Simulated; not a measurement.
# Ladder of methods for the band gap of wurtzite ZnS (high-temperature phase)

Reference value: 3.91 eV (measured, temperature not stated, not corrected to a static lattice; as tabulated in Aras and Kılıç (2014), arXiv:1312.4272).

Q: Which of these levels comes closest to the reference?
(A) Hartree–Fock
(B) r²SCAN
(C) PBE0
(D) PBE-D4

A: C, PBE0

| level (code) | value (eV) | cell (Å³/atom) | difference (eV) |
|---|---|---|---|
| PBE-D4 | 2.21 (4H polytype) | 19.45 | -1.70 |
| r²SCAN | 2.78 (direct) | 19.60 | -1.13 |
| PBE0 | 4.11 (direct) | 19.60 | +0.20 |
| Hartree–Fock | 10.34 (direct) | 19.60 | +6.43 |

Closest of the ranked levels: PBE0 (+0.20 eV). Among them Hartree–Fock (+6.43 eV) misses by most. Of the ranked levels only PBE0 lands within 0.5 eV.

Semilocal Kohn–Sham gaps run low as a rule, and all computed gaps are for a static lattice, while measured ones hold electron–phonon shifts unless said otherwise.  The r²SCAN, PBE0 and Hartree–Fock gaps are direct at Γ, which their k meshes hold. The PBE-D4 gap is read on the k mesh of its run alone. Values are at the measured cell; PBE-D4 at the level's own relaxed cell of the 4H polytype, which stacks the same layers in a longer sequence than wurtzite (2H), so that its difference also holds the change of polytype. Cutoffs and k meshes differ between the levels. The program's density-functional and Hartree–Fock values are scalar-relativistic unless marked +SOC, with PAW data made under PBE.

Differences are worked out from the printed values.
